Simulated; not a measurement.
# SiH₃+ (triplet): correlated methods under varied settings

What do other methods and options give for SiH₃+ (triplet) at this geometry, and how long do they take?

The runs use an electronic-structure code, Gaussian basis; the settings change from run to run.

21 further runs of the same task are left out: 10 that didn't finish, 11 set aside as unsound or not needed.

### Step 1. The geometry

The geometry is a PBE0/def2-TZVP stationary point (not a proven minimum) of the parent state, kept for this charge and spin.

4 atoms, charge 1, spin multiplicity 3.

Atoms are counted from 1 here; the program's logs count them from 0.

Bond lengths: Si1–H2 1.486 Å, Si1–H3 1.486 Å, Si1–H4 1.486 Å. Angles: H2–Si1–H3 111.3°, H2–Si1–H4 111.3°, H3–Si1–H4 111.3°.

### Step 2. CCSD(T) on ROHF/STO-3G

in.yaml

```yaml
crystal:
  periodic: [false, false, false]
  atoms:
    - {symbol: Si, position_ang: [0.000090, -0.000062, -0.043737]}
    - {symbol: H, position_ang: [1.415348, 0.014593, 0.409118]}
    - {symbol: H, position_ang: [-0.721058, 1.220018, 0.403029]}
    - {symbol: H, position_ang: [-0.696788, -1.232882, 0.406559]}
basis:
  gaussian: {orbitals: STO-3G}
total_charge: 1
magnetization: {spin_polarized: false, initial_magnetization: 2}
correlation: {method: ccsd_t, electrons: valence}
```

On the command line:

```console
> dft run in.yaml --threads 1 --pin off --events-out ev --progress --plain --max-ram 2393MiB
```

Log:

```text
Functional definition: HF
  name "HF"
  cite "Fock, Z. Phys. 61, 126 (1930) doi:10.1007/BF01340294"
  parent pbe
  exchange = exact_x
  correlation = 0
128 factors; integrals over basis functions are off by at most 2.7e-5 eV
mean field evaluation 1: about -7806.1963 eV, gradient 6.1e0 eV
mean field evaluation 2: about -7806.2001 eV, gradient 6.0e0 eV
mean field evaluation 4: about -7806.6730 eV, gradient 1.1e0 eV
mean field evaluation 8: about -7806.7134 eV, gradient 5.6e-3 eV
mean field evaluation 16: about -7806.5195 eV, gradient 4.2e-3 eV
mean field evaluation 32: about -7806.7134 eV, gradient 1.7e-6 eV
mean field evaluation 64: about -7806.5244 eV, gradient 1.2e-2 eV
mean field -7806.71342101 eV, -286.8914266417 hartree, gradient 1.7e-6 eV, S^2 2.000000; 9 other end points of the search recorded, 0 dependent functions left out
mean field evaluation 96: about -7806.6586 eV, gradient 2.2e0 eV
mean field evaluation 128: about -7806.7693 eV, gradient 7.9e-1 eV
determinant -7806.71342101 eV, -286.8914266417 hartree, with singles and doubles -7808.16529655 eV, -286.9447820837 hartree
determinant -7806.51950515 eV, -286.8843003651 hartree, with singles and doubles -7808.17799159 eV, -286.9452486179 hartree
determinant -7806.71342101 eV, -286.8914266417 hartree, with singles and doubles -7808.16663620 eV, -286.9448313149 hartree
determinant -7806.51950515 eV, -286.8843003651 hartree, with singles and doubles -7808.17865343 eV, -286.9452729400 hartree
mean field evaluation 160: about -7806.5195 eV, gradient 9.7e-7 eV
5 core orbitals not correlated: weight in the atoms' cores, before any rotation towards them, 1.000 or more for the frozen orbitals, at most 0.000 for the correlated occupied ones
reference -7806.51950515 eV, -286.8843003651 hartree; 4, 2 occupied and 3, 5 virtual orbitals, 128 factors
second order -0.93091959 eV of doubles, -0.11687435 eV of singles
cycle   1  -1.65914883 eV  change   -5.4e-7 eV  update   1.0e-6
perturbative correction -0.01624207 eV, -0.0005968852 hartree
Total energy: -7808.19489604 eV, -286.9458698450 hartree
```

Wall time 0.36 s (1 thread of Intel Xeon Platinum 8488C, shared host).

From the report: correlation -1.6754 eV; T1 0.024; largest double amplitude 0.10.

### Step 3. MP2 on UHF/6-31++G**

Edit in.yaml of step 2 so:

```diff
@@ -8,5 +8,5 @@
 basis:
-  gaussian: {orbitals: STO-3G}
+  gaussian: {orbitals: "6-31++G**", point_charges: [{charge: -1.00, position_ang: [5.355, 0.828, -0.852]}]}
 total_charge: 1
-magnetization: {spin_polarized: false, initial_magnetization: 2}
-correlation: {method: ccsd_t, electrons: valence}
+magnetization: {spin_polarized: true, initial_magnetization: 2}
+correlation: {method: mp2, electrons: outside_noble_gas}
```

The command is unchanged.

Log:

```text
Functional definition: HF
  name "HF"
  cite "Fock, Z. Phys. 61, 126 (1930) doi:10.1007/BF01340294"
  parent pbe
  exchange = exact_x
  correlation = 0
360 factors; integrals over basis functions are off by at most 1.6e-3 eV
mean field evaluation 1: about -7897.7784 eV, gradient 8.7e0 eV
mean field evaluation 2: about -7897.7858 eV, gradient 8.7e0 eV
mean field evaluation 4: about -7898.7702 eV, gradient 1.3e0 eV
mean field evaluation 8: about -7898.8296 eV, gradient 1.4e-2 eV
mean field evaluation 16: about -7898.8261 eV, gradient 1.6e-1 eV
mean field evaluation 32: about -7898.7416 eV, gradient 7.6e-1 eV
mean field -7898.82960413 eV, -290.2766339326 hartree, gradient 2.3e-6 eV, S^2 2.007610; 4 other end points of the search recorded, 0 dependent functions left out
5 core orbitals not correlated: weight in the atoms' cores, before any rotation towards them, 1.000 or more for the frozen orbitals, at most 0.000 for the correlated occupied ones
reference -7898.82960413 eV, -290.2766339326 hartree; 4, 2 occupied and 32, 34 virtual orbitals, 360 factors
second order -1.86237894 eV of doubles, -0.00000000 eV of singles
Total energy: -7900.69198307 eV, -290.3450750964 hartree
```

Run time: 0.3 s. Hardware: 1 thread of Intel Xeon Platinum 8488C, shared host.

From the report: ⟨S²⟩ of the determinant 2.008 (pure triplet: 2.00).

### Step 4. CCSD(T) on ROHF/6-31G

in.yaml

```yaml
crystal:
  periodic: [false, false, false]
  atoms:
    - {symbol: Si, position_ang: [0.000090, -0.000062, -0.043737]}
    - {symbol: H, position_ang: [1.415348, 0.014593, 0.409118]}
    - {symbol: H, position_ang: [-0.721058, 1.220018, 0.403029]}
    - {symbol: H, position_ang: [-0.696788, -1.232882, 0.406559]}
basis:
  gaussian: {orbitals: 6-31G}
total_charge: 1
magnetization: {spin_polarized: false, initial_magnetization: 2}
correlation: {method: ccsd_t, electrons: valence, diis_vectors: 2}
accuracy: high
output: {forces: true}
```

Same command.

Log:

```text
Functional definition: HF
  name "HF"
  cite "Fock, Z. Phys. 61, 126 (1930) doi:10.1007/BF01340294"
  parent pbe
  exchange = exact_x
  correlation = 0
414 factors; integrals over basis functions are off by at most 3.6e-9 eV
mean field evaluation 1: about -7893.9179 eV, gradient 7.7e0 eV
mean field evaluation 2: about -7893.9239 eV, gradient 7.7e0 eV
mean field evaluation 4: about -7894.5609 eV, gradient 1.3e0 eV
mean field evaluation 8: about -7894.6134 eV, gradient 3.8e-2 eV
mean field evaluation 16: about -7894.3878 eV, gradient 1.3e0 eV
mean field evaluation 32: about -7894.5159 eV, gradient 8.3e-1 eV
mean field evaluation 64: about -7894.4119 eV, gradient 3.1e-2 eV
mean field evaluation 96: about -7894.6134 eV, gradient 1.8e-3 eV
mean field -7894.61343840 eV, -290.1216927000 hartree, gradient 2.6e-8 eV, S^2 2.000000; 7 other end points of the search recorded, 0 dependent functions left out
mean field evaluation 128: about -7894.6568 eV, gradient 6.8e-1 eV
determinant -7894.61343840 eV, -290.1216927000 hartree, with singles and doubles -7896.30220947 eV, -290.1837538923 hartree
determinant -7894.41187285 eV, -290.1142853028 hartree, with singles and doubles -7896.31478167 eV, -290.1842159118 hartree
determinant -7894.61343840 eV, -290.1216927000 hartree, with singles and doubles -7896.30235104 eV, -290.1837590949 hartree
determinant -7894.41187285 eV, -290.1142853028 hartree, with singles and doubles -7896.31489631 eV, -290.1842201247 hartree
mean field evaluation 160: about -7894.4119 eV, gradient 1.1e-5 eV
5 core orbitals not correlated: weight in the atoms' cores, before any rotation towards them, 1.000 or more for the frozen orbitals, at most 0.000 for the correlated occupied ones
reference -7894.41187285 eV, -290.1142853028 hartree; 4, 2 occupied and 10, 12 virtual orbitals, 414 factors
second order -1.19760112 eV of doubles, -0.12364287 eV of singles
cycle   1  -1.90302555 eV  change   -2.1e-6 eV  update   9.4e-7
cycle   2  -1.90302682 eV  change   -1.3e-6 eV  update   5.5e-7
cycle   3  -1.90302668 eV  change    1.4e-7 eV  update   1.5e-7
cycle   4  -1.90302656 eV  change    1.2e-7 eV  update   6.1e-8
cycle   5  -1.90302655 eV  change    1.0e-8 eV  update   2.5e-8
cycle   6  -1.90302655 eV  change    5.0e-9 eV  update   1.7e-8
cycle   7  -1.90302633 eV  change    2.2e-7 eV  update   6.1e-8
cycle   8  -1.90302622 eV  change    1.0e-7 eV  update   2.5e-8
cycle   9  -1.90302620 eV  change    1.9e-8 eV  update   7.5e-9
cycle  10  -1.90302620 eV  change    1.6e-9 eV  update   2.7e-9
cycle  11  -1.90302620 eV  change  -1.2e-10 eV  update  9.1e-10
cycle  12  -1.90302620 eV  change   1.4e-10 eV  update  3.3e-10
perturbative correction -0.02446606 eV, -0.0008991111 hartree
the calculation of the forces begins
Total energy: -7896.33936511 eV, -290.1851193369 hartree
Atom 0 at     0.000090    -0.000062    -0.043737 Å, force     3.738638     0.032716    -2.971229 eV/Å
Atom 1 at     1.415348     0.014593     0.409118 Å, force     0.276399     0.003027     0.202865 eV/Å
Atom 2 at    -0.721058     1.220018     0.403029 Å, force    -2.021673     1.412682     1.382123 eV/Å
Atom 3 at    -0.696788    -1.232882     0.406559 Å, force    -1.993364    -1.448425     1.386241 eV/Å
Dipole moment:    -0.238949    -0.002142     0.154466 e Å
```

Run time: 0.78 s. Hardware: 1 thread of Intel Xeon Platinum 8488C, shared host.

From the report: correlation -1.9275 eV; T1 0.025; largest double amplitude 0.08.

### Step 5. CCSD on ROHF/6-31G*

Edit in.yaml of step 4 so:

```diff
@@ -8,7 +8,5 @@
 basis:
-  gaussian: {orbitals: 6-31G}
+  gaussian: {orbitals: "6-31G*"}
 total_charge: 1
 magnetization: {spin_polarized: false, initial_magnetization: 2}
-correlation: {method: ccsd_t, electrons: valence, diis_vectors: 2}
-accuracy: high
-output: {forces: true}
+correlation: {method: ccsd, electrons: valence}
```

The command is unchanged.

Log:

```text
Functional definition: HF
  name "HF"
  cite "Fock, Z. Phys. 61, 126 (1930) doi:10.1007/BF01340294"
  parent pbe
  exchange = exact_x
  correlation = 0
261 factors; integrals over basis functions are off by at most 7.8e-4 eV
mean field evaluation 1: about -7894.7897 eV, gradient 8.6e0 eV
mean field evaluation 2: about -7894.7952 eV, gradient 8.6e0 eV
mean field evaluation 4: about -7895.5866 eV, gradient 1.7e0 eV
mean field evaluation 8: about -7895.6584 eV, gradient 1.0e-3 eV
mean field evaluation 16: about -7895.4269 eV, gradient 1.2e-1 eV
mean field evaluation 32: about -7895.6584 eV, gradient 7.2e-4 eV
mean field evaluation 64: about -7895.4271 eV, gradient 3.5e-2 eV
mean field evaluation 96: about -7895.4271 eV, gradient 2.6e-4 eV
mean field -7895.65842974 eV, -290.1600954233 hartree, gradient 1.9e-6 eV, S^2 2.000000; 7 other end points of the search recorded, 0 dependent functions left out
mean field evaluation 128: about -7895.6767 eV, gradient 1.2e0 eV
determinant -7895.65842974 eV, -290.1600954233 hartree, with singles and doubles -7897.92721227 eV, -290.2434716435 hartree
determinant -7895.42708460 eV, -290.1515936464 hartree, with singles and doubles -7897.94227854 eV, -290.2440253189 hartree
determinant -7895.65842974 eV, -290.1600954233 hartree, with singles and doubles -7897.92756221 eV, -290.2434845038 hartree
determinant -7895.42708460 eV, -290.1515936464 hartree, with singles and doubles -7897.94242751 eV, -290.2440307935 hartree
5 core orbitals not correlated: weight in the atoms' cores, before any rotation towards them, 1.000 or more for the frozen orbitals, at most 0.000 for the correlated occupied ones
reference -7895.42708460 eV, -290.1515936464 hartree; 4, 2 occupied and 16, 18 virtual orbitals, 261 factors
second order -1.73109878 eV of doubles, -0.13612659 eV of singles
cycle   1  -2.51534551 eV  change   -2.6e-6 eV  update   1.3e-6
Total energy: -7897.94243011 eV, -290.2440308891 hartree
```

It took 0.57 s on 1 thread of Intel Xeon Platinum 8488C, shared host.

From the report: correlation -2.5153 eV; T1 0.027; largest double amplitude 0.07.

### Step 6. CASSCF(14,9)/def2-mTZVP

Edit in.yaml of step 5 so:

```diff
@@ -8,5 +8,5 @@
 basis:
-  gaussian: {orbitals: "6-31G*"}
+  gaussian: {orbitals: def2-mTZVP}
 total_charge: 1
 magnetization: {spin_polarized: false, initial_magnetization: 2}
-correlation: {method: ccsd, electrons: valence}
+correlation: {active_space: {window: {electrons: 14, orbitals: 9}}}
```

Launched as before.

Log:

```text
Functional definition: HF
  name "HF"
  cite "Fock, Z. Phys. 61, 126 (1930) doi:10.1007/BF01340294"
  parent pbe
  exchange = exact_x
  correlation = 0
292 factors; integrals over basis functions are off by at most 7.1e-4 eV
mean field evaluation 1: about -7895.1766 eV, gradient 9.1e0 eV
mean field evaluation 2: about -7895.1767 eV, gradient 9.1e0 eV
mean field evaluation 4: about -7896.0448 eV, gradient 1.7e0 eV
mean field evaluation 8: about -7896.1191 eV, gradient 5.0e-2 eV
mean field evaluation 16: about -7895.8813 eV, gradient 3.2e-2 eV
mean field evaluation 32: about -7895.8813 eV, gradient 3.2e-2 eV
mean field -7896.11912586 eV, -290.1770256935 hartree, gradient 2.5e-6 eV, S^2 2.000000; 4 other end points of the search recorded, 0 dependent functions left out
reference -7896.11912586 eV, -290.1770256935 hartree; 9, 7 occupied and 22, 24 virtual orbitals, 292 factors
state -7896.63329379 eV, -290.1959210167 hartree
Total energy: -7896.63329379 eV, -290.1959210167 hartree
```

Run time: 4.7 s. Hardware: 1 thread of Intel Xeon Platinum 8488C, shared host.

From the report: 1,296 determinants; active occupations 2.00, 2.00, 2.00, 2.00, 2.00, 1.97, 1.00, 1.00, 0.03.

### Step 7. BCCD/def2-TZVP

Edit in.yaml of step 6 so:

```diff
@@ -8,5 +8,8 @@
 basis:
-  gaussian: {orbitals: def2-mTZVP}
+  gaussian: {orbitals: def2-TZVP}
 total_charge: 1
 magnetization: {spin_polarized: false, initial_magnetization: 2}
-correlation: {active_space: {window: {electrons: 14, orbitals: 9}}}
+hamiltonian: {xc: {name: r2SCAN}}
+correlation: {method: bccd, electrons: outside_noble_gas}
+accuracy: high
+output: {forces: true}
```

Same command.

Log:

```text
Functional definition: r2SCAN
  name "r2SCAN"
  cite "Furness, Kaplan, Ning, Perdew & Sun, J. Phys. Chem. Lett. 11, 8208 (2020) doi:10.1021/acs.jpclett.0c02405"
  cite "Furness, Kaplan, Ning, Perdew & Sun, J. Phys. Chem. Lett. 11, 9248 (2020) doi:10.1021/acs.jpclett.0c03077"
  parent r2scan
  parameter k0 = 0.174
  parameter k1 = 0.065
  parameter a1 = 4.9479
  exchange = r2scan_x(k0 = k0, k1 = k1, a1 = a1)
  correlation = r2scan_c
933 factors; integrals over basis functions are off by at most 3.5e-9 eV
mean field evaluation 1: about -7910.7891 eV, gradient 1.3e1 eV
mean field evaluation 2: about -7910.7841 eV, gradient 1.3e1 eV
mean field evaluation 4: about -7911.0471 eV, gradient 9.3e0 eV
mean field evaluation 8: about -7911.0471 eV, gradient 9.3e0 eV
mean field evaluation 16: about -7911.5602 eV, gradient 6.8e-3 eV
mean field evaluation 32: about -7911.4831 eV, gradient 2.3e-6 eV
mean field evaluation 64: about -7911.5189 eV, gradient 1.2e0 eV
mean field -7911.56017668 eV, -290.7444738449 hartree, gradient 3.6e-8 eV, S^2 2.000000; 7 other end points of the search recorded, 0 dependent functions left out
mean field evaluation 96: about -7896.0289 eV, gradient 5.9e0 eV
mean field evaluation 128: about -7896.6546 eV, gradient 1.9e-2 eV
5 core orbitals not correlated: weight in the atoms' cores, before any rotation towards them, 1.000 or more for the frozen orbitals, at most 0.000 for the correlated occupied ones
reference -7896.09811746 eV, -290.1762536492 hartree; 4, 2 occupied and 46, 48 virtual orbitals, 933 factors
second order -2.60476251 eV of doubles, -0.24800060 eV of singles
cycle   1  -3.28477247 eV  change   -4.3e-1 eV  update   5.5e-2
cycle   2  -3.44496285 eV  change   -1.6e-1 eV  update   2.0e-2
cycle   3  -3.45843286 eV  change   -1.3e-2 eV  update   5.9e-3
cycle   4  -3.45957539 eV  change   -1.1e-3 eV  update   2.3e-3
cycle   5  -3.45976249 eV  change   -1.9e-4 eV  update   8.1e-4
cycle   6  -3.46003554 eV  change   -2.7e-4 eV  update   3.7e-4
cycle   7  -3.46030233 eV  change   -2.7e-4 eV  update   1.8e-4
cycle   8  -3.46037823 eV  change   -7.6e-5 eV  update   8.9e-5
cycle   9  -3.46037403 eV  change    4.2e-6 eV  update   3.2e-5
cycle  10  -3.46038799 eV  change   -1.4e-5 eV  update   1.1e-5
cycle  11  -3.46038836 eV  change   -3.7e-7 eV  update   3.8e-6
cycle  12  -3.46038735 eV  change    1.0e-6 eV  update   1.4e-6
cycle  13  -3.46038706 eV  change    3.0e-7 eV  update   4.7e-7
cycle  14  -3.46038736 eV  change   -3.0e-7 eV  update   1.9e-7
cycle  15  -3.46038744 eV  change   -8.5e-8 eV  update   1.1e-7
cycle  16  -3.46038748 eV  change   -4.0e-8 eV  update   9.5e-8
cycle  17  -3.46038751 eV  change   -3.3e-8 eV  update   8.5e-8
cycle  18  -3.46038753 eV  change   -1.5e-8 eV  update   8.2e-8
cycle  19  -3.46038739 eV  change    1.4e-7 eV  update   1.1e-7
cycle  20  -3.46038735 eV  change    3.9e-8 eV  update   8.5e-8
cycle  21  -3.46038735 eV  change    4.6e-9 eV  update   8.2e-8
cycle  22  -3.46038734 eV  change    5.2e-9 eV  update   8.2e-8
cycle  23  -3.46038734 eV  change   -2.8e-9 eV  update   8.2e-8
cycle  24  -3.46038734 eV  change  -2.2e-10 eV  update   8.2e-8
cycle  25  -3.46038733 eV  change    1.5e-8 eV  update   8.0e-8
cycle  26  -3.46038732 eV  change    7.8e-9 eV  update   7.1e-8
cycle  27  -3.46038732 eV  change    5.4e-9 eV  update   4.0e-8
cycle  28  -3.46038732 eV  change   -8.0e-9 eV  update   1.3e-8
cycle  29  -3.46038733 eV  change   -3.1e-9 eV  update   4.1e-9
cycle  30  -3.46038733 eV  change  -4.1e-10 eV  update   1.6e-9
cycle  31  -3.46038733 eV  change  -6.5e-11 eV  update  5.5e-10
the calculation of the forces begins
WARN: the results are in doubt because the forces break the atoms' symmetry
Total energy: -7899.55850479 eV, -290.3034205379 hartree
Atom 0 at     0.000090    -0.000062    -0.043737 Å, force     1.963169     3.464009    -2.528528 eV/Å
Atom 1 at     1.415348     0.014593     0.409118 Å, force     0.324622    -0.973361     0.422614 eV/Å
Atom 2 at    -0.721058     1.220018     0.403029 Å, force    -1.003562    -0.223884     0.419295 eV/Å
Atom 3 at    -0.696788    -1.232882     0.406559 Å, force    -1.284229    -2.266764     1.686619 eV/Å
Dipole moment:    -0.121479    -0.214362     0.154228 e Å
In doubt: the forces break the atoms' symmetry
```

Wall time 26 s (1 thread of Intel Xeon Platinum 8488C, shared host); peak memory 0.43 GiB.

From the report: correlation -3.4604 eV; largest double amplitude 0.06. Mind the lines of doubt at the end of the log.

### Step 8. All runs side by side

Where basis and cores are those of an earlier FCI/6-31G run (-7896.3517 eV), and the state is the same kind, the miss against it is given. † marks a result that the program doubts.

| level | correlated | functions | energy (eV) | from FCI (meV) | time |
| --- | --- | --- | --- | --- | --- |
| CCSD(T) on ROHF/STO-3G | valence | 12 | -7808.1949 |  | 0.36 s |
| MP2 on UHF/6-31++G** (beside a point charge) | outside noble gas | 41 | -7900.6920 |  | 0.3 s |
| CCSD(T) on ROHF/6-31G | valence | 19 | -7896.3394 | 12.4 | 0.78 s |
| CCSD on ROHF/6-31G* | valence | 25 | -7897.9424 |  | 0.57 s |
| CASSCF(14,9)/def2-mTZVP |  | 31 | -7896.6333 |  | 4.7 s |
| BCCD/def2-TZVP (on r2SCAN orbitals) † | outside noble gas | 55 | -7899.5585 |  | 26 s |

### Step 9. Summary of results

| quantity | value |
| --- | --- |
| runs | 6 |
| quickest | MP2 on UHF/6-31++G** (beside a point charge), 0.3 s |
| slowest | BCCD/def2-TZVP (on r2SCAN orbitals) †, 26 s |

What this shows: Total energies in different bases, with other cores or another treatment of relativity can't be set against each other. BCCD/def2-TZVP (on r2SCAN orbitals) † took 85 times as long as MP2 on UHF/6-31++G** (beside a point charge); the jobs differ in more than the method.
